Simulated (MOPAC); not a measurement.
# C2H7N (ethanamine) at MNDOD

Aim: the adiabatic ionisation energy of C2H7N (ethanamine) at MNDOD, from 2 runs. 

The calculation is run with MOPAC 23.2.5.

1 further run of the same task is left out (set aside as unsound or not needed).

**The experiment to reproduce.**

CRC Handbook of Chemistry and Physics quotes, for the gas at 298.15 K: heat of formation -11.4 kcal/mol.

The results are compared with them further down.

## 1. Starting point

C2H7N has 10 atoms, charge 0, and is taken as a singlet. As SMILES, `CCN`. All atoms were displaced at random from a relaxed shape. The run starts from this shape.

Bond lengths: C1–C2 1.505 Å, C2–N3 1.448 Å, C1–H4 1.088 Å, C1–H5 1.117 Å, C1–H6 1.119 Å, C2–H7 1.099 Å, C2–H8 1.095 Å, N3–H9 1.013 Å, N3–H10 1.015 Å. Some angles: C1–C2–N3 116.2°, C1–C2–H7 110.3°, C1–C2–H8 109.1°, N3–C2–H7 106.7°, N3–C2–H8 109.2°, C2–C1–H4 111.8°, C2–C1–H5 110.9°, C2–C1–H6 111.1°, C2–N3–H9 110.0°, C2–N3–H10 111.1°.

## 2. A structure relaxation at MNDOD

Input file run.mop:

```
MNDOD BONDS GNORM=0.05 DISP GRADIENTS CYCLES=300 AUX(PRECISION=6) T=10M THREADS=1
C2H7N
CCN
C     -0.789217 +1     0.481762 +1    -0.518968 +1
C      0.070770 +1    -0.647536 +1    -0.018599 +1
N      1.190159 +1    -0.275374 +1     0.821101 +1
H     -1.593999 +1     0.124915 +1    -1.157976 +1
H     -0.185468 +1     1.208316 +1    -1.114286 +1
H     -1.242374 +1     1.050633 +1     0.331095 +1
H      0.485595 +1    -1.213319 +1    -0.863973 +1
H     -0.558020 +1    -1.365655 +1     0.517239 +1
H      0.859211 +1     0.221871 +1     1.638750 +1
H      1.809794 +1     0.368146 +1     0.338856 +1
```

Launch:

```console
mopac run.mop
```

run.out:

```text
MOPAC v23.2.5
MNDOD CALCULATION RESULTS
[...]
 *  GNORM      - EXIT WHEN GRADIENT NORM DROPS BELOW 0.050
[...]
           Empirical Formula: C2 H7 N  =    10 atoms
      MOLECULAR POINT GROUP   :   Cs
[...]
 CYCLE:     1 TIME:   0.000 TIME LEFT: 10.00M  GRAD.:    62.076 HEAT: -11.40623
[...]
 CYCLE:    33 TIME:   0.000 TIME LEFT: 10.00M  GRAD.:     0.031 HEAT: -13.23532
[...]
     SCF FIELD WAS ACHIEVED
[...]
                              SUM =        -13.23532 KCAL/MOL = FINAL HEAT OF FORMATION
          TOTAL ENERGY            =       -563.02120 EV
          ELECTRONIC ENERGY       =      -1707.51170 EV
          CORE-CORE REPULSION     =       1144.49051 EV
          COSMO AREA              =         91.64 SQUARE ANGSTROMS
          COSMO VOLUME            =         73.99 CUBIC ANGSTROMS
          GRADIENT NORM           =          0.03077          =       0.00973 PER ATOM
          IONIZATION POTENTIAL    =         10.505246 EV
          HOMO LUMO ENERGIES (EV) =        -10.505  3.456
          NO. OF FILLED LEVELS    =         10
          MOLECULAR WEIGHT        =         45.0840         POINT GROUP:  Cs
[...]
                             CARTESIAN COORDINATES
   1    C       -0.802694316     0.503201464    -0.530640527
   2    C        0.078942936    -0.647973985    -0.019658791
   3    N        1.210687354    -0.288842020     0.841134668
   4    H       -1.618967221     0.100085472    -1.163970776
   5    H       -0.228957099     1.224703867    -1.147320793
   6    H       -1.274030680     1.067132828     0.299919208
   7    H        0.487573905    -1.208472813    -0.897449480
   8    H       -0.560356956    -1.369884870     0.547604882
   9    H        0.886454787     0.206784379     1.657264203
  10    H        1.824806652     0.352266197     0.362928098
           Empirical Formula: C2 H7 N  =    10 atoms
[...]
              NET ATOMIC CHARGES AND DIPOLE CONTRIBUTIONS
  ATOM NO.   TYPE          CHARGE      No. of ELECS.   s-Pop       p-Pop
    1          C          -0.010185        4.0102     1.22698     2.78321
    2          C           0.065675        3.9343     1.22268     2.71164
    3          N          -0.273741        5.2737     1.62798     3.64576
    4          H           0.003088        0.9969     0.99691
    5          H          -0.003628        1.0036     1.00363
    6          H          -0.003641        1.0036     1.00364
    7          H           0.017689        0.9823     0.98231
    8          H           0.017690        0.9823     0.98231
    9          H           0.093524        0.9065     0.90648
   10          H           0.093529        0.9065     0.90647
 DIPOLE           X         Y         Z       TOTAL
 POINT-CHG.    -0.314     0.144    -0.211     0.405
 HYBRID        -0.480     1.077    -0.227     1.200
 SUM           -0.793     1.221    -0.438     1.520
[...]
 * JOB ENDED NORMALLY *
[...]
```

Run time: 0.06 s. Hardware: 1 thread of Arm Neoverse V1, shared host.

Step by step:

```tsv
step	energy from the first frame kept (eV)	largest force (eV/Å)
0	0.0000	1.5725
2	-0.0520	0.8016
4	-0.0713	0.3449
6	-0.0748	0.1444
8	-0.0763	0.1007
10	-0.0775	0.1654
12	-0.0786	0.1082
14	-0.0791	0.0466
16	-0.0793	0.0413
18	-0.0793	0.0060
20	-0.0793	0.0023
22	-0.0793	0.0021
24	-0.0793	0.0017
26	-0.0793	0.0025
28	-0.0793	0.0027
30	-0.0793	0.0029
32	-0.0793	0.0007
```

After the run. Bond lengths: C1–C2 1.537 Å, C2–N3 1.467 Å, C1–H4 1.109 Å, C1–H5 1.109 Å, C1–H6 1.109 Å, C2–H7 1.119 Å, C2–H8 1.119 Å, N3–H9 1.008 Å, N3–H10 1.008 Å. Some angles: C1–C2–N3 117.0°, C1–C2–H7 108.9°, C1–C2–H8 108.9°, N3–C2–H7 107.5°, N3–C2–H8 107.5°, C2–C1–H4 109.9°, C2–C1–H5 112.0°, C2–C1–H6 112.1°, C2–N3–H9 110.3°, C2–N3–H10 110.3°.

## 3. The doublet cation: a geometry optimisation at MNDOD

Input file c2h7n.mop:

```
MNDOD GNORM=0.05 CYCLES=300 CHARGE=1 DISP UHF AUX(PRECISION=9) THREADS=1
job C2H7N

C -0.802694 1 0.503201 1 -0.530641 1
C 0.078943 1 -0.647974 1 -0.019659 1
N 1.210687 1 -0.288842 1 0.841135 1
H -1.618967 1 0.100085 1 -1.163971 1
H -0.228957 1 1.224704 1 -1.147321 1
H -1.274031 1 1.067133 1 0.299919 1
H 0.487574 1 -1.208473 1 -0.897449 1
H -0.560357 1 -1.369885 1 0.547605 1
H 0.886455 1 0.206784 1 1.657264 1
H 1.824807 1 0.352266 1 0.362928 1
```

Launch:

```console
mopac c2h7n.mop
```

c2h7n.out:

```text
MOPAC v23.2.5
MNDOD CALCULATION RESULTS
[...]
 *  GNORM      - EXIT WHEN GRADIENT NORM DROPS BELOW 0.050
[...]
           Empirical Formula: C2 H7 N  =    10 atoms
      MOLECULAR POINT GROUP   :   Cs
[...]
 CYCLE:     1 TIME:   0.008 TIME LEFT:  2.00D  GRAD.:   134.695 HEAT:  215.4600
[...]
 CYCLE:    46 TIME:   0.008 TIME LEFT:  2.00D  GRAD.:     0.029 HEAT:  197.6867
[...]
     SCF FIELD WAS ACHIEVED
[...]
                              SUM =        197.68669 KCAL/MOL = FINAL HEAT OF FORMATION
          TOTAL ENERGY            =       -553.87493 EV
          ELECTRONIC ENERGY       =      -1693.95402 EV
          CORE-CORE REPULSION     =       1140.07908 EV
          COSMO AREA              =         91.98 SQUARE ANGSTROMS
          COSMO VOLUME            =         73.80 CUBIC ANGSTROMS
          GRADIENT NORM           =          0.02885          =       0.00912 PER ATOM
          IONIZATION POTENTIAL    =         18.293882 EV
          ALPHA SOMO LUMO (EV)    =        -18.320 -5.243
          BETA  SOMO LUMO (EV)    =        -18.294 -8.129
          NO. OF ALPHA ELECTRONS  =         10
          NO. OF BETA  ELECTRONS  =          9
          MOLECULAR WEIGHT        =         45.0840         POINT GROUP:  Cs
[...]
                             CARTESIAN COORDINATES
   1    C       -0.827671534     0.506872430    -0.553713792
   2    C        0.066626908    -0.648082819    -0.023293218
   3    N        1.147369015    -0.148323746     0.812780648
   4    H       -1.626315188     0.050582209    -1.173414372
   5    H       -0.250268896     1.209818024    -1.184984994
   6    H       -1.301958105     1.065914792     0.276092358
   7    H        0.518911372    -1.202013165    -0.885542008
   8    H       -0.549804597    -1.358699481     0.583483152
   9    H        1.057434486    -0.073663214     1.816549946
  10    H        2.033305876     0.144544525     0.424686610
           Empirical Formula: C2 H7 N  =    10 atoms
[...]
              NET ATOMIC CHARGES AND DIPOLE CONTRIBUTIONS
  ATOM NO.   TYPE          CHARGE      No. of ELECS.   s-Pop       p-Pop
    1          C           0.019655        3.9803     1.23123     2.74911
    2          C           0.039165        3.9608     1.24977     2.71107
    3          N           0.084731        4.9153     1.51883     3.39644
    4          H           0.070509        0.9295     0.92949
    5          H           0.042029        0.9580     0.95797
    6          H           0.042274        0.9577     0.95773
    7          H           0.100994        0.8990     0.89901
    8          H           0.098593        0.9014     0.90141
    9          H           0.251134        0.7489     0.74887
   10          H           0.250917        0.7491     0.74908
 DIPOLE           X         Y         Z       TOTAL
 POINT-CHG.     2.527    -0.378     1.784     3.117
 HYBRID         0.477    -0.002     0.346     0.590
 SUM            3.005    -0.380     2.130     3.703
[...]
                    (S**2)  =    0.758768
[...]
 * JOB ENDED NORMALLY *
[...]
```

It took 0.1 s on 1 thread of Arm Neoverse V1, shared host.

Steps, from the record of the run:

```tsv
step	energy from the first frame kept (eV)	largest force (eV/Å)
0	0.0000	4.5725
2	-0.3348	5.1027
4	-0.6227	2.4605
6	-0.6897	1.2761
8	-0.7158	0.5607
10	-0.7331	0.4848
12	-0.7503	0.2431
14	-0.7634	0.1977
16	-0.7683	0.1599
18	-0.7703	0.0638
20	-0.7706	0.0190
22	-0.7706	0.0094
24	-0.7707	0.0046
26	-0.7707	0.0028
28	-0.7707	0.0043
30	-0.7707	0.0139
32	-0.7707	0.0035
34	-0.7707	0.0020
36	-0.7707	0.0018
38	-0.7707	0.0222
40	-0.7703	0.0463
42	-0.7707	0.0046
44	-0.7707	0.0019
45	-0.7707	0.0006
```

After the run. Bond lengths: C1–C2 1.554 Å, C2–N3 1.455 Å, C1–H4 1.109 Å, C1–H5 1.107 Å, C1–H6 1.107 Å, C2–H7 1.120 Å, C2–H8 1.119 Å, N3–H9 1.011 Å, N3–H10 1.011 Å. Some angles: C1–C2–N3 111.6°, C1–C2–H7 109.7°, C1–C2–H8 109.9°, N3–C2–H7 108.2°, N3–C2–H8 108.4°, C2–C1–H4 107.4°, C2–C1–H5 111.5°, C2–C1–H6 111.5°, C2–N3–H9 122.0°, C2–N3–H10 122.0°.

## 4. Outcome

At MNDOD:

```
                                                               quantity           value
                                  run 1, MNDOD: total energy at the end    -20.69065 Eh
                                            run 1, MNDOD: dipole moment          1.52 D
                                              run 1, MNDOD: HOMO energy       -10.51 eV
                                              run 1, MNDOD: LUMO energy         3.46 eV
                                            run 1, MNDOD: HOMO–LUMO gap        13.96 eV
                                        run 1, MNDOD: heat of formation  -13.2 kcal/mol
                                doublet cation: total energy at the end    -20.35453 Eh
                             doublet cation: HOMO energy (over α and β)       -18.29 eV
                             doublet cation: LUMO energy (over α and β)        -8.13 eV
                                      doublet cation: heat of formation  197.7 kcal/mol
                                                   doublet cation: ⟨S²⟩           0.759
adiabatic ionisation energy (to the doublet cation, no zero-point term)        9.146 eV
```

What this shows: The adiabatic ionisation energy (to the doublet cation, no zero-point term) is 9.15 eV (882 kJ/mol). The optimisation (run 1, MNDOD) took 32 steps and changed the energy by -0.079 eV. The measured heat of formation at 298 K is -11.4 kcal/mol (CRC Handbook of Chemistry and Physics); the method is off by -1.9 kcal/mol. The optimisation (doublet cation) took 45 steps and changed the energy by -0.771 eV.
